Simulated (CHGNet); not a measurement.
# Chalcopyrite ZnSiP2

Calculation: the machine-learned potential CHGNet-r²SCAN (trained on r²SCAN data).

Cell (relaxed at this level):

```cif
data_P8Si4Zn4
_chemical_formula_sum 'Zn4 Si4 P8'
_space_group_name_H-M_alt 'I-42d'
_space_group_IT_number 122
_space_group_name_Hall 'I -4 2bw'
_cell_length_a 5.37864
_cell_length_b 5.37864
_cell_length_c 10.49038
_cell_angle_alpha 90.000
_cell_angle_beta 90.000
_cell_angle_gamma 90.000
loop_
_atom_site_label
_atom_site_type_symbol
_atom_site_symmetry_multiplicity
_atom_site_Wyckoff_symbol
_atom_site_fract_x
_atom_site_fract_y
_atom_site_fract_z
_atom_site_occupancy
Zn1 Zn 4 a 0.00000 0.00000 0.00000 1
Si1 Si 4 b 0.00000 0.00000 0.50000 1
P1 P 8 d 0.27327 0.25000 0.12500 1
```
(The calculation used a cell of 8 atoms; values per cell refer to that cell.)

For chalcopyrite ZnSiP2, the equilibrium lattice constant a is 5.379 Å. The lattice parameter c is 10.490 Å.

Measured, for comparison: lattice constant a 5.399 Å, lattice parameter c 10.450 Å (293 K, not corrected to a static lattice; as tabulated in Martinez et al. (2015), arXiv:1506.05371). Computed (rounded) less measured: lattice constant a -0.4 %, lattice parameter c +0.4 %. A static lattice is as a rule a little smaller and stiffer than an uncorrected measurement, which narrows the difference in the lattice constant a and would widen misses of the other sign.

A machine-learned potential is trained on density-functional data: it inherits that level's misses and adds fitting errors of its own.
